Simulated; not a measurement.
# P₂ (triplet): one geometry, many settings at distance P1–P2 = 5.496 Å

What do other methods and options give for P₂ (triplet) at this geometry, and how long do they take?

Method: the settings change from run to run; program: unnamed code, Gaussian basis.

33 further runs of the same task are left out: 10 for a known fault of the program, 23 that didn't finish.

### Step 1. The system

The geometry derives from a PBE0/def2-TZVP stationary point (not a proven minimum). One bond is set to the value named and the two fragments are kept rigid.

2 atoms, charge 0, spin multiplicity 3.

Atoms are counted from 1 here; the program's logs count them from 0.

No contacts short enough for the rule that draws bonds.

### Step 2. NEVPT4(SD)(10,8)/6-31G

File in.yaml:

```yaml
crystal:
  periodic: [false, false, false]
  atoms:
    - {symbol: P, position_ang: [0.000000, 0.000000, 0.000000]}
    - {symbol: P, position_ang: [0.000000, 0.000000, 5.496000]}
basis:
  gaussian: {orbitals: 6-31G}
magnetization: {spin_polarized: false, initial_magnetization: 2}
correlation: {method: fic_nevpt4_sd, electrons: outside_noble_gas, active_space: {window: {electrons: 10, orbitals: 8}}}
```

Launch:

```bash
> dft run in.yaml --threads 1 --pin off --events-out ev --progress --plain --max-ram 2393MiB
```

The program printed:

```text
Functional definition: HF
  name "HF"
  cite "Fock, Z. Phys. 61, 126 (1930) doi:10.1007/BF01340294"
  parent pbe
  exchange = exact_x
  correlation = 0
280 factors; integrals over basis functions are off by at most 3.3e-4 eV
mean field evaluation 1: about -18530.3455 eV, gradient 3.1e0 eV
mean field evaluation 2: about -18530.3455 eV, gradient 3.1e0 eV
mean field evaluation 4: about -18530.4567 eV, gradient 2.5e-1 eV
mean field evaluation 8: about -18530.4569 eV, gradient 2.7e-2 eV
mean field evaluation 16: about -18531.6822 eV, gradient 4.6e0 eV
mean field evaluation 32: about -18536.1795 eV, gradient 1.9e-4 eV
mean field evaluation 64: about -18536.1312 eV, gradient 2.7e-4 eV
mean field evaluation 96: about -18536.1312 eV, gradient 1.2e-4 eV
mean field evaluation 128: about -18536.1584 eV, gradient 8.7e-2 eV
mean field evaluation 160: about -18536.1738 eV, gradient 3.4e-2 eV
mean field evaluation 192: about -18536.1757 eV, gradient 1.7e0 eV
mean field evaluation 224: about -18536.1745 eV, gradient 3.5e-6 eV
mean field evaluation 256: about -18536.1745 eV, gradient 2.7e-3 eV
mean field evaluation 288: about -18536.1370 eV, gradient 1.7e-1 eV
mean field evaluation 320: about -18536.1360 eV, gradient 8.4e-2 eV
mean field evaluation 352: about -18536.1767 eV, gradient 6.0e-1 eV
mean field evaluation 384: about -18536.1717 eV, gradient 5.9e-1 eV
mean field evaluation 416: about -18536.1508 eV, gradient 5.4e-2 eV
mean field evaluation 448: about -18536.1582 eV, gradient 1.6e-4 eV
mean field evaluation 480: about -18536.1597 eV, gradient 1.0e-1 eV
mean field evaluation 512: about -18536.1795 eV, gradient 1.6e-3 eV
mean field evaluation 544: about -18532.7365 eV, gradient 8.2e-2 eV
mean field evaluation 576: about -18536.1294 eV, gradient 1.3e-6 eV
mean field evaluation 608: about -18536.1287 eV, gradient 1.8e-2 eV
mean field -18536.17950361 eV, -681.1920324839 hartree, gradient 1.2e-6 eV, S^2 2.000000; 37 other end points of the search recorded, 0 dependent functions left out
reference -18536.14796679 eV, -681.1908735272 hartree; 16, 14 occupied and 10, 12 virtual orbitals, 280 factors
state -18541.23789054 eV, -681.3779247749 hartree
state -18541.23789054 eV, -681.3779247749 hartree; corrected -18542.06188218 eV, -681.4082059091 hartree
Total energy: -18542.06188218 eV, -681.4082059091 hartree
```

It took 6 s on 1 thread of Arm Neoverse V1, shared host.

From the report: 396 determinants; active occupations 2.00, 2.00, 1.02, 1.00, 1.00, 1.00, 1.00, 0.98.

### Step 3. CISD/cc-pVTZ

File in.yaml:

```yaml
crystal:
  periodic: [false, false, false]
  atoms:
    - {symbol: P, position_ang: [0.000000, 0.000000, 0.000000]}
    - {symbol: P, position_ang: [0.000000, 0.000000, 5.496000]}
basis:
  gaussian: {orbitals: cc-pVTZ, fitting: {mean_field: def2-universal-jkfit}}
magnetization: {spin_polarized: false, initial_magnetization: 2}
correlation: {active_space: {ras: {orbitals: [4, 2, 52], electrons: 10, max_holes: 2, max_particles: 2}, fixed_orbitals: true}}
```

Launched as before.

The program printed:

```text
Functional definition: HF
  name "HF"
  cite "Fock, Z. Phys. 61, 126 (1930) doi:10.1007/BF01340294"
  parent pbe
  exchange = exact_x
  correlation = 0
256 factors; integrals over basis functions are off by at most 2.5e-1 eV
mean field evaluation 1: about -18531.8830 eV, gradient 4.2e0 eV
mean field evaluation 2: about -18532.0174 eV, gradient 1.3e0 eV
mean field evaluation 4: about -18532.0288 eV, gradient 7.7e-2 eV
mean field evaluation 8: about -18532.0289 eV, gradient 1.4e-2 eV
mean field evaluation 16: about -18537.7600 eV, gradient 6.9e-2 eV
mean field evaluation 32: about -18537.7657 eV, gradient 1.2e-9 eV
mean field evaluation 64: about -18537.7156 eV, gradient 3.0e-4 eV
mean field evaluation 96: about -18537.7540 eV, gradient 3.1e-1 eV
mean field evaluation 128: about -18537.7652 eV, gradient 3.4e-2 eV
mean field evaluation 160: about -18537.7238 eV, gradient 5.3e-2 eV
mean field evaluation 192: about -18537.7514 eV, gradient 8.4e-1 eV
mean field evaluation 224: about -18537.7653 eV, gradient 3.2e-3 eV
mean field evaluation 256: about -18537.7404 eV, gradient 5.7e-1 eV
mean field evaluation 288: about -18537.7420 eV, gradient 4.9e-3 eV
mean field evaluation 320: about -18537.7657 eV, gradient 1.3e-3 eV
mean field evaluation 352: about -18534.5596 eV, gradient 2.0e-1 eV
mean field evaluation 384: about -18532.7283 eV, gradient 1.0e-3 eV
mean field -18537.76569630 eV, -681.2503239900 hartree, gradient 9.5e-10 eV, S^2 2.000000; 37 other end points of the search recorded, 0 dependent functions left out
reference -18537.76569630 eV, -681.2503239900 hartree; 16, 14 occupied and 52, 54 virtual orbitals, 256 factors
state -18543.78191188 eV, -681.4714158346 hartree
Total energy: -18543.78191188 eV, -681.4714158346 hartree
```

Run time: 17 s. Hardware: 1 thread of Arm Neoverse V1, shared host.

From the report: 103,412 determinants.

### Step 4. NEVPT2(4,7)/6-31G

File in.yaml:

```yaml
crystal:
  periodic: [false, false, false]
  atoms:
    - {symbol: P, position_ang: [0.000000, 0.000000, 0.000000]}
    - {symbol: P, position_ang: [0.000000, 0.000000, 5.496000]}
basis:
  gaussian: {orbitals: 6-31G}
magnetization: {spin_polarized: false, initial_magnetization: 2}
correlation: {method: sc_nevpt2, electrons: outside_noble_gas, active_space: {window: {electrons: 4, orbitals: 7}}}
scf: {lower_state_search: full}
```

Launched as before.

The program printed:

```text
Functional definition: HF
  name "HF"
  cite "Fock, Z. Phys. 61, 126 (1930) doi:10.1007/BF01340294"
  parent pbe
  exchange = exact_x
  correlation = 0
280 factors; integrals over basis functions are off by at most 3.3e-4 eV
mean field evaluation 1: about -18530.3455 eV, gradient 3.1e0 eV
mean field evaluation 2: about -18530.3455 eV, gradient 3.1e0 eV
mean field evaluation 4: about -18530.4567 eV, gradient 2.5e-1 eV
mean field evaluation 8: about -18530.4569 eV, gradient 2.7e-2 eV
mean field evaluation 16: about -18531.6822 eV, gradient 4.6e0 eV
mean field evaluation 32: about -18536.1795 eV, gradient 1.9e-4 eV
mean field evaluation 64: about -18536.1312 eV, gradient 2.7e-4 eV
mean field evaluation 96: about -18536.1312 eV, gradient 1.2e-4 eV
mean field evaluation 128: about -18536.1584 eV, gradient 8.7e-2 eV
mean field evaluation 160: about -18536.1738 eV, gradient 3.4e-2 eV
mean field evaluation 192: about -18536.1757 eV, gradient 1.7e0 eV
mean field evaluation 224: about -18536.1745 eV, gradient 3.5e-6 eV
mean field evaluation 256: about -18536.1745 eV, gradient 2.7e-3 eV
mean field evaluation 288: about -18536.1370 eV, gradient 1.7e-1 eV
mean field evaluation 320: about -18536.1360 eV, gradient 8.4e-2 eV
mean field evaluation 352: about -18536.1767 eV, gradient 6.0e-1 eV
mean field evaluation 384: about -18536.1717 eV, gradient 5.9e-1 eV
mean field evaluation 416: about -18536.1508 eV, gradient 5.4e-2 eV
mean field evaluation 448: about -18536.1582 eV, gradient 1.6e-4 eV
mean field evaluation 480: about -18536.1597 eV, gradient 1.0e-1 eV
mean field evaluation 512: about -18536.1795 eV, gradient 1.6e-3 eV
mean field evaluation 544: about -18532.7365 eV, gradient 8.2e-2 eV
mean field evaluation 576: about -18536.1294 eV, gradient 1.3e-6 eV
mean field evaluation 608: about -18504.5018 eV, gradient 2.4e1 eV
mean field evaluation 640: about -18536.1542 eV, gradient 1.2e-1 eV
mean field evaluation 672: about -18536.1583 eV, gradient 1.2e-1 eV
mean field evaluation 704: about -18529.4820 eV, gradient 1.5e1 eV
mean field evaluation 736: about -18536.1771 eV, gradient 1.0e-6 eV
mean field evaluation 768: about -18536.1501 eV, gradient 1.7e-1 eV
mean field -18536.17950361 eV, -681.1920324839 hartree, gradient 1.2e-6 eV, S^2 2.000000; 48 other end points of the search recorded, 0 dependent functions left out
reference -18536.14796679 eV, -681.1908735272 hartree; 16, 14 occupied and 10, 12 virtual orbitals, 280 factors
state -18538.78921175 eV, -681.2879374893 hartree
state -18538.78921175 eV, -681.2879374893 hartree; corrected -18539.59300627 eV, -681.3174763931 hartree
state -18536.68844179 eV, -681.2107356173 hartree
state -18536.68844179 eV, -681.2107356173 hartree; corrected -18537.49423867 eV, -681.2403481063 hartree
state -18538.78921175 eV, -681.2879374893 hartree; corrected -18539.59300627 eV, -681.3174763931 hartree
state -18536.68833918 eV, -681.2107318461 hartree
state -18536.68833918 eV, -681.2107318461 hartree; corrected -18537.49404347 eV, -681.2403409328 hartree
state -18538.78921175 eV, -681.2879374893 hartree; corrected -18539.59300627 eV, -681.3174763931 hartree
2 active orbitals were swapped for others, from the solution at -18536.68842489 eV, -681.2107349959 hartree to that at -18538.78921174 eV, -681.2879374889 hartree; typed "places" are swapped only where nearly empty or full, and so, without "given_window_search", are "orbital_numbers", "shells" and a window whose orbitals a file names under [Active]
Total energy: -18539.59300627 eV, -681.3174763931 hartree
```

Run time: 16 s. Hardware: 1 thread of Arm Neoverse V1, shared host.

From the report: 441 determinants; active occupations 1.03, 1.00, 1.00, 0.97, 0.00, 0.00, 0.00.

### Step 5. MRCISD+Q(2,5)/6-31G

File in.yaml:

```yaml
crystal:
  periodic: [false, false, false]
  atoms:
    - {symbol: P, position_ang: [0.000000, 0.000000, 0.000000]}
    - {symbol: P, position_ang: [0.000000, 0.000000, 5.496000]}
basis:
  gaussian: {orbitals: 6-31G}
magnetization: {spin_polarized: false, initial_magnetization: 2}
correlation: {method: fic_mrcisd_q, electrons: outside_noble_gas, active_space: {window: {electrons: 2, orbitals: 5}}}
```

The command is unchanged.

The program printed:

```text
Functional definition: HF
  name "HF"
  cite "Fock, Z. Phys. 61, 126 (1930) doi:10.1007/BF01340294"
  parent pbe
  exchange = exact_x
  correlation = 0
280 factors; integrals over basis functions are off by at most 3.3e-4 eV
mean field evaluation 1: about -18530.3455 eV, gradient 3.1e0 eV
mean field evaluation 2: about -18530.3455 eV, gradient 3.1e0 eV
mean field evaluation 4: about -18530.4567 eV, gradient 2.5e-1 eV
mean field evaluation 8: about -18530.4569 eV, gradient 2.7e-2 eV
mean field evaluation 16: about -18531.6822 eV, gradient 4.6e0 eV
mean field evaluation 32: about -18536.1795 eV, gradient 1.9e-4 eV
mean field evaluation 64: about -18536.1312 eV, gradient 2.7e-4 eV
mean field evaluation 96: about -18536.1312 eV, gradient 1.2e-4 eV
mean field evaluation 128: about -18536.1584 eV, gradient 8.7e-2 eV
mean field evaluation 160: about -18536.1738 eV, gradient 3.4e-2 eV
mean field evaluation 192: about -18536.1757 eV, gradient 1.7e0 eV
mean field evaluation 224: about -18536.1745 eV, gradient 3.5e-6 eV
mean field evaluation 256: about -18536.1745 eV, gradient 2.7e-3 eV
mean field evaluation 288: about -18536.1370 eV, gradient 1.7e-1 eV
mean field evaluation 320: about -18536.1360 eV, gradient 8.4e-2 eV
mean field evaluation 352: about -18536.1767 eV, gradient 6.0e-1 eV
mean field evaluation 384: about -18536.1717 eV, gradient 5.9e-1 eV
mean field evaluation 416: about -18536.1508 eV, gradient 5.4e-2 eV
mean field evaluation 448: about -18536.1582 eV, gradient 1.6e-4 eV
mean field evaluation 480: about -18536.1597 eV, gradient 1.0e-1 eV
mean field evaluation 512: about -18536.1795 eV, gradient 1.6e-3 eV
mean field evaluation 544: about -18532.7365 eV, gradient 8.2e-2 eV
mean field evaluation 576: about -18536.1294 eV, gradient 1.3e-6 eV
mean field evaluation 608: about -18536.1287 eV, gradient 1.8e-2 eV
mean field -18536.17950361 eV, -681.1920324839 hartree, gradient 1.2e-6 eV, S^2 2.000000; 37 other end points of the search recorded, 0 dependent functions left out
reference -18536.14796679 eV, -681.1908735272 hartree; 16, 14 occupied and 10, 12 virtual orbitals, 280 factors
state -18536.17952352 eV, -681.1920332155 hartree
contracted CI cycle   1: correlation 0.00000000 eV, 0.0000000000 hartree, residual 7.20e0 eV
contracted CI cycle   2: correlation -1.55857779 eV, -0.0572766773 hartree, residual 1.38e0 eV
contracted CI cycle   3: correlation -1.63683398 eV, -0.0601525394 hartree, residual 4.67e-1 eV
contracted CI cycle   4: correlation -1.66528789 eV, -0.0611982012 hartree, residual 5.80e-1 eV
contracted CI cycle   5: correlation -1.70335044 eV, -0.0625969742 hartree, residual 3.74e-1 eV
contracted CI cycle   6: correlation -1.70874560 eV, -0.0627952426 hartree, residual 1.28e-1 eV
contracted CI cycle   7: correlation -1.70942631 eV, -0.0628202583 hartree, residual 7.19e-2 eV
contracted CI cycle   8: correlation -1.70997557 eV, -0.0628404431 hartree, residual 1.07e-1 eV
contracted CI cycle   9: correlation -1.71099603 eV, -0.0628779443 hartree, residual 1.00e-1 eV
contracted CI cycle  10: correlation -1.71137801 eV, -0.0628919819 hartree, residual 4.84e-2 eV
contracted CI cycle  11: correlation -1.71152231 eV, -0.0628972847 hartree, residual 4.93e-2 eV
contracted CI cycle  12: correlation -1.71082103 eV, -0.0628715133 hartree, residual 1.69e-1 eV
contracted CI cycle  13: correlation -1.71117741 eV, -0.0628846100 hartree, residual 2.69e-2 eV
contracted CI cycle  14: correlation -1.71119995 eV, -0.0628854384 hartree, residual 9.21e-3 eV
contracted CI cycle  15: correlation -1.71120381 eV, -0.0628855801 hartree, residual 4.22e-3 eV
contracted CI cycle  16: correlation -1.71120482 eV, -0.0628856172 hartree, residual 3.13e-3 eV
contracted CI cycle  17: correlation -1.71120544 eV, -0.0628856400 hartree, residual 2.70e-3 eV
contracted CI cycle  18: correlation -1.71120584 eV, -0.0628856546 hartree, residual 1.87e-3 eV
contracted CI cycle  19: correlation -1.71120598 eV, -0.0628856597 hartree, residual 9.97e-4 eV
contracted CI cycle  20: correlation -1.71120603 eV, -0.0628856618 hartree, residual 7.01e-4 eV
contracted CI cycle  21: correlation -1.71120610 eV, -0.0628856642 hartree, residual 1.16e-3 eV
contracted CI cycle  22: correlation -1.71120620 eV, -0.0628856681 hartree, residual 1.21e-3 eV
contracted CI cycle  23: correlation -1.71120627 eV, -0.0628856705 hartree, residual 7.17e-4 eV
state -18536.17952352 eV, -681.1920332155 hartree; corrected -18538.14731252 eV, -681.2643481275 hartree
WARN: 3 active orbitals are nearly empty or full. The corrections depend on them more than the energy does, and are more stable in an active space without them
Total energy: -18538.14731252 eV, -681.2643481275 hartree
```

Run time: 13 s. Hardware: 1 thread of Arm Neoverse V1, shared host.

From the report: 13 determinants; active occupations 1.00, 1.00, 0.00, 0.00, 0.00. 

### Step 6. NEVPT2(2,4)/6-31++G**

File in.yaml:

```yaml
crystal:
  periodic: [false, false, false]
  atoms:
    - {symbol: P, position_ang: [0.000000, 0.000000, 0.000000]}
    - {symbol: P, position_ang: [0.000000, 0.000000, 5.496000]}
basis:
  gaussian: {orbitals: "6-31++G**", fitting: {mean_field: def2-universal-jkfit}}
magnetization: {spin_polarized: false, initial_magnetization: 2}
correlation: {method: sc_nevpt2, electrons: outside_noble_gas, active_space: {window: {electrons: 2, orbitals: 4}}}
output: {forces: true}
```

The command is unchanged.

The program printed:

```text
Functional definition: HF
  name "HF"
  cite "Fock, Z. Phys. 61, 126 (1930) doi:10.1007/BF01340294"
  parent pbe
  exchange = exact_x
  correlation = 0
256 factors; integrals over basis functions are off by at most 3.0e-1 eV
mean field evaluation 1: about -18530.5963 eV, gradient 3.4e0 eV
mean field evaluation 2: about -18530.7471 eV, gradient 1.3e0 eV
mean field evaluation 4: about -18530.7659 eV, gradient 9.8e-2 eV
mean field evaluation 8: about -18530.7661 eV, gradient 2.9e-2 eV
mean field evaluation 16: about -18530.5963 eV, gradient 3.4e0 eV
mean field evaluation 32: about -18536.2678 eV, gradient 2.3e-6 eV
mean field evaluation 64: about -18536.2959 eV, gradient 1.2e-3 eV
mean field evaluation 96: about -18536.3142 eV, gradient 1.8e-1 eV
mean field evaluation 128: about -18536.3133 eV, gradient 1.1e-6 eV
mean field evaluation 160: about -18536.2833 eV, gradient 3.3e-2 eV
mean field evaluation 192: about -18536.2905 eV, gradient 5.1e-4 eV
mean field evaluation 224: about -18536.3163 eV, gradient 5.5e-2 eV
mean field evaluation 256: about -18536.3177 eV, gradient 1.1e-1 eV
mean field evaluation 288: about -18536.2953 eV, gradient 1.8e-2 eV
mean field evaluation 320: about -18536.3152 eV, gradient 1.5e-2 eV
mean field evaluation 352: about -18536.2678 eV, gradient 4.1e-3 eV
mean field evaluation 384: about -18536.3190 eV, gradient 1.3e-9 eV
mean field -18536.31897032 eV, -681.1971577911 hartree, gradient 1.3e-9 eV, S^2 2.000000; 36 other end points of the search recorded, 0 dependent functions left out
reference -18536.28504807 eV, -681.1959111712 hartree; 16, 14 occupied and 30, 32 virtual orbitals, 256 factors
state -18536.31902803 eV, -681.1971599119 hartree
state -18536.31902803 eV, -681.1971599119 hartree; corrected -18539.96595247 eV, -681.3311819130 hartree
state -18534.52484637 eV, -681.1312249520 hartree
state -18534.52484637 eV, -681.1312249520 hartree; corrected -18540.76520949 eV, -681.3605540668 hartree
state -18534.52484637 eV, -681.1312249520 hartree; corrected -18540.76520949 eV, -681.3605540668 hartree
the orbitals are reached from a further start. From the first start the search ends at -18536.31902803 eV, -681.1971599119 hartree
the calculation of the forces begins
WARN: the results are in doubt because another end's mean lies 1.794 eV lower, and its corrected mean 0.799 eV higher
Total energy: -18540.76520949 eV, -681.3605540668 hartree
Atom 0 at     0.000000     0.000000     0.000000 Å, force     0.000000     0.000000    -0.474433 eV/Å
Atom 1 at     0.000000     0.000000     5.496000 Å, force    -0.000000    -0.000000     0.474433 eV/Å
Dipole moment:    -0.000000    -0.000000     0.182586 e Å
In doubt: another end's mean lies 1.794 eV lower, and its corrected mean 0.799 eV higher
```

Wall time 28 s (1 thread of Arm Neoverse V1, shared host).

From the report: 4 determinants; active occupations 1.00, 1.00, 0.00, 0.00. Mind the lines of doubt at the end of the log.

[end of part 1 of 2]
